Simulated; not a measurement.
**C3H9OP: reading failed and doubtful runs**

Aim: try 3 inputs for C3H9OP as typed, read how each ends, and find what has to change.

Computed with an electronic-structure code, Gaussian basis. Level: the settings change from run to run.

## Step 1: The relaxed structure

The geometry comes from an earlier relaxation with PBE0-D4 in a triple-zeta def2 set; it is a stationary point, not always the lowest conformer.

SMILES `CP(C)(C)=O`, 14 atoms, charge 0, spin multiplicity 1.

Atoms are counted from 1 here; the program's logs count them from 0.

Bond lengths: C1–P2 1.808 Å, C1–H6 1.091 Å, C1–H7 1.092 Å, C1–H8 1.091 Å, P2–C3 1.808 Å, P2–C4 1.808 Å, P2–O5 1.479 Å, C3–H9 1.091 Å, C3–H10 1.091 Å, C3–H11 1.092 Å, C4–H12 1.092 Å, C4–H13 1.091 Å, C4–H14 1.091 Å. Angles: P2–C1–H6 108.8°, P2–C1–H7 112.1°, P2–C1–H8 108.8°, H6–C1–H7 109.4°, H6–C1–H8 108.3°, H7–C1–H8 109.4°, C1–P2–C3 104.8°, C1–P2–C4 104.8°, C1–P2–O5 113.8°, C3–P2–C4 104.8°, C3–P2–O5 113.8°, C4–P2–O5 113.8°, P2–C3–H9 108.8°, P2–C3–H10 108.8°, P2–C3–H11 112.1°, H9–C3–H10 108.3°, H9–C3–H11 109.4°, H10–C3–H11 109.4° and more.

## Step 2: Attempt 1

in.yaml reads:

```yaml
crystal:
  periodic: [false, false, false]
  atoms:
    - {symbol: C, position_ang: [-1.560186, 0.537903, 0.164438]}
    - {symbol: P, position_ang: [0.175805, 0.472417, -0.335207]}
    - {symbol: C, position_ang: [1.094996, 0.292275, 1.210828]}
    - {symbol: C, position_ang: [0.356821, -1.121392, -1.168630]}
    - {symbol: O, position_ang: [0.605444, 1.626970, -1.154434]}
    - {symbol: H, position_ang: [-1.726260, 1.450162, 0.740141]}
    - {symbol: H, position_ang: [-1.846665, -0.327282, 0.765603]}
    - {symbol: H, position_ang: [-2.182448, 0.578832, -0.731298]}
    - {symbol: H, position_ang: [0.971691, 1.201999, 1.801106]}
    - {symbol: H, position_ang: [2.154841, 0.174642, 0.978191]}
    - {symbol: H, position_ang: [0.754184, -0.566366, 1.792722]}
    - {symbol: H, position_ang: [0.032993, -1.952413, -0.538903]}
    - {symbol: H, position_ang: [1.405018, -1.259257, -1.439750]}
    - {symbol: H, position_ang: [-0.236226, -1.108503, -2.084797]}
basis:
  gaussian: {orbitals: LANL2DZ}
hamiltonian: {xc: {name: PBEsol}, dispersion: d3bjatm}
output: {forces: true}
```

Run with:

```sh
dft run in.yaml --threads 4 --pin off --events-out ev --progress --plain --max-ram 10444MiB
```

Output:

```text
Error: <dir> can't be read: No such file or directory (os error 2)
```

It took 0.05 s on 4 threads of Arm Neoverse V1, shared host.

**Diagnosis.** The run ended at the input check. Its message: «<dir> can't be read: No such file or directory (os error 2)» No basis of that name is known. What to do: choose a basis that the program's library holds for every element.

## Step 3: Attempt 2

in.yaml reads:

```yaml
crystal:
  periodic: [false, false, false]
  atoms:
    - {symbol: C, position_ang: [-3.479871, 1.148908, 0.334400]}
    - {symbol: P, position_ang: [0.337579, 1.139591, -0.707616]}
    - {symbol: C, position_ang: [2.458424, 0.534404, 2.722405]}
    - {symbol: C, position_ang: [0.786921, -2.477108, -2.574051]}
    - {symbol: O, position_ang: [1.179182, 3.544995, -2.564866]}
    - {symbol: H, position_ang: [-3.877352, 3.306730, 1.527666]}
    - {symbol: H, position_ang: [-3.991301, -0.833036, 1.626337]}
    - {symbol: H, position_ang: [-4.790311, 1.311443, -1.625392]}
    - {symbol: H, position_ang: [2.196616, 2.571391, 3.991186]}
    - {symbol: H, position_ang: [4.807026, 0.485214, 2.115693]}
    - {symbol: H, position_ang: [1.580079, -1.213882, 3.985322]}
    - {symbol: H, position_ang: [0.030898, -4.259423, -1.161273]}
    - {symbol: H, position_ang: [3.141897, -2.654494, -3.234328]}
    - {symbol: H, position_ang: [-0.635396, -2.379483, -4.550252]}
basis:
  gaussian: {orbitals: cc-pVTZ-DK}
hamiltonian: {xc: {name: rPW86-PBE}}
scf: {lower_state_search: full}
output: {forces: true}
```

Launched as before.

Output, shortened:

```text
Functional definition: rPW86-PBE
  name "rPW86-PBE"
  cite "Murray, Lee & Langreth, J. Chem. Theory Comput. 5, 2754 (2009) doi:10.1021/ct900365q"
  cite "Perdew, Burke & Ernzerhof, Phys. Rev. Lett. 77, 3865 (1996) doi:10.1103/PhysRevLett.77.3865"
  parent pbe
[...]
1472 factors; their error is unknown
[...]
mean field -14587.86417201 eV, -536.0941203120 hartree, gradient 1.8e-6 eV, S^2 0.000000; 8 other end points of the search recorded, 0 dependent functions left out
[...]
reference -14587.86442042 eV, -536.0941294407 hartree; 25, 25 occupied and 255, 255 virtual orbitals, 1472 factors
Total energy: -14587.86442042 eV, -536.0941294407 hartree
Relativity: scalar
Atom 0 at    -3.479871     1.148908     0.334400 Å, force    -1.328168     0.189862    -0.052592 eV/Å
Atom 1 at     0.337579     1.139591    -0.707616 Å, force     0.375275     1.271630    -1.025120 eV/Å
[...]
Atom 4 at     1.179182     3.544995    -2.564866 Å, force    -0.573170    -1.622498     1.255213 eV/Å
Atom 5 at    -3.877352     3.306730     1.527666 Å, force     0.256953    -1.442421    -0.750023 eV/Å
Atom 6 at    -3.991301    -0.833036     1.626337 Å, force     0.350038     1.459159    -0.950934 eV/Å
Atom 7 at    -4.790311     1.311443    -1.625392 Å, force     1.077678    -0.183206     1.642008 eV/Å
Atom 8 at     2.196616     2.571391     3.991186 Å, force     0.183064    -1.581207    -0.963693 eV/Å
Atom 9 at     4.807026     0.485214     2.115693 Å, force    -1.698251    -0.038028     0.464450 eV/Å
Atom 10 at     1.580079    -1.213882     3.985322 Å, force     0.797436     1.457686    -1.070278 eV/Å
Atom 11 at     0.030898    -4.259423    -1.161273 Å, force     0.609330     1.363775    -1.100238 eV/Å
Atom 12 at     3.141897    -2.654494    -3.234328 Å, force    -1.661318     0.088284     0.470403 eV/Å
Atom 13 at    -0.635396    -2.379483    -4.550252 Å, force     1.052379    -0.092359     1.448481 eV/Å
Dipole moment:    -0.176147    -0.559958     0.394300 e Å
```

Wall time 28 s (4 threads of Arm Neoverse V1, shared host).

**Diagnosis.** The run converged, but a converged run isn't a right one. The geometry is stretched to more than twice its size. The shortest distance is 2.33 Å (C3–H11), against 1.09 Å in the relaxed molecule. Its coordinates are also moved off the relaxed structure. Its energy is no property of the relaxed molecule. To mend it, use the relaxed coordinates.

## Step 4: Attempt 3

in.yaml reads:

```yaml
crystal:
  periodic: [false, false, false]
  atoms:
    - {symbol: C, position_ang: [-1.560186, 0.537903, 0.164438]}
    - {symbol: P, position_ang: [0.175805, 0.472417, -0.335207]}
    - {symbol: C, position_ang: [1.094996, 0.292275, 1.210828]}
    - {symbol: C, position_ang: [0.356821, -1.121392, -1.168630]}
    - {symbol: O, position_ang: [0.605444, 1.626970, -1.154434]}
    - {symbol: H, position_ang: [-1.726260, 1.450162, 0.740141]}
    - {symbol: H, position_ang: [-1.846665, -0.327282, 0.765603]}
    - {symbol: H, position_ang: [-2.182448, 0.578832, -0.731298]}
    - {symbol: H, position_ang: [0.971691, 1.201999, 1.801106]}
    - {symbol: H, position_ang: [2.154841, 0.174642, 0.978191]}
    - {symbol: H, position_ang: [0.754184, -0.566366, 1.792722]}
    - {symbol: H, position_ang: [0.032993, -1.952413, -0.538903]}
    - {symbol: H, position_ang: [1.405018, -1.259257, -1.439750]}
    - {symbol: H, position_ang: [-0.236226, -1.108503, -2.084797]}
basis:
  gaussian: {orbitals: def2-SVP}
total_charge: -1
magnetization: {spin_polarized: true, initial_magnetization: 1}
hamiltonian: {xc: {name: wB97X-D}}
output: {forces: true}
```

Launched as before.

Output:

```text
Error: YAML parse error: error: line 22 column 19: hamiltonian.xc: no functional is named "wB97X-D"; the names, which are not case-sensitive, are SVWN5, SPW92, PBE, PBE0, PBEsol, revPBE, revPBE0, RPBE, rPW86-PBE, HSE06, wPBEh, LC-wPBE, HISS, HF, BLYP, B3LYP, B3LYP5, BHLYP, CAM-B3LYP, r2SCAN, r2SCANh, r2SCAN0, r2SCAN50, B97, wB97, wB97X, wB97X-V, B97M-V, wB97M-V, B2PLYP, B2GP-PLYP, PBE0-DH, PBE-QIDH
  --> <input>:22:19
   |
20 | total_charge: -1
21 | magnetization: {spin_polarized: true, initial_magnetization: 1}
22 | hamiltonian: {xc: {name: wB97X-D}}
   |                   ^ hamiltonian.xc: no functional is named "wB97X-D"; the names, which are not case-sensitive, are SVWN5, SPW92, PBE, PBE0, PBEsol, revPBE, revPBE0, RPBE, rPW86-PBE, HSE06, wPBEh, LC-wPBE, HISS, HF, BLYP, B3LYP, B3LYP5, BHLYP, CAM-B3LYP, r2SCAN, r2SCANh, r2SCAN0, r2SCAN50, B97, wB97, wB97X, wB97X-V, B97M-V, wB97M-V, B2PLYP, B2GP-PLYP, PBE0-DH, PBE-QIDH
23 | output: {forces: true}
   |
```

It took 0.05 s on 4 threads of Arm Neoverse V1, shared host.

Diagnosis: The program refused the input. The method's name isn't one that the program takes here. It also asks for charge -1 and multiplicity 2, another species or state than the molecule above. Cure: name a functional that the program knows, and set charge and spin to those of the species named.

## Step 5: How the tries ended

```csv
attempt,level,ended,cause,time
1,PBEsol/LANL2DZ,refused,no basis of that name is known,0.05 s
2,rPW86-PBE/cc-pVTZ-DK,converged,the geometry is stretched to more than twice its size,28 s
3,wB97X-D/def2-SVP,refused,the method's name isn't one that the program takes here,0.05 s
```

**Reading.** 2 refused, 1 converged. A refusal costs next to no computing time. The dangerous case is the input that converges on a wrong geometry, charge, spin, basis or grid: often only a look at the input shows it.
